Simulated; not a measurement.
In r²SCAN+D4 in a plane-wave PAW code, WSe2 in the hexagonal phase (P6_3/mmc; W on 2c, Se on 4f) relaxes to a = 3.302 Å, c = 13.225 Å. W has 6 nearest neighbours from 2.53 Å (trigonal prismatic); Se has 3 nearest neighbours from 2.53 Å (trigonal pyramidal). Against the elements it lies at -0.62 eV/atom, with no fitted shifts.

It is gapped at this level: 1.17 eV (indirect). The valence maximum lies at Γ and the conduction minimum on the K–Γ line, 46 % of the way from K (6 equivalent valleys). HSE06 on the same cell gives 1.53 eV. Gap from r²SCAN+D4 with spin–orbit coupling: 1.09 eV. Electrons at the band edge weigh 0.47, 0.47, 0.58 mₑ (principal values). The hole mass is 0.80, 0.80, 0.95 mₑ (principal values).

The bulk modulus is 34.6 GPa. The relaxed-ion elastic constants in GPa are C11 = 200, C12 = 41.7, C13 = 9.3, C33 = 43.2, C44 = 14.3. The elastic constants imply a Debye temperature near 238 K. Perturbation theory gives ε∞ = 14.3 (xx = yy), 6.13 (zz). Letting the ions move raises it to ε0 = 14.5 (xx = yy), 6.16 (zz). Born charges are W -0.91, Se +0.45 e. Without the LO–TO term the highest mode at Γ lies at 310 cm⁻¹. Bader charges are W +1.18, Se -0.59 e.

Measured, for comparison: gap (eV) 1.20 [bulk 2H; room temperature; as given in Carlos M. O. Bastos, Rafael Besse, Juarez L. F. Da Silva et al., Physical Review Materials (2019), arXiv:1903.08112] against 1.17 (1.09 with spin–orbit coupling); HSE06 1.53; a (Å) 3.282 [room temperature; 300 K; as given in arXiv:1605.07067] against 3.302; c (Å) 12.960 [room temperature; 300 K; as given in arXiv:1605.07067] against 13.225. The calculation is for a static lattice.

The cell was relaxed with r²SCAN+D4 under the symmetry of its start. The run is not spin-polarised. The references are the lowest solids computed at this level, not always the standard phases. Scalar-relativistic: spin–orbit coupling is off unless named, which matters more the heavier the elements.

Potentials: the earlier of the program's two PAW sets. The files were generated under PBE; for other functionals the program regenerates the frozen cores, and for LDA and PBEsol the local potential too.
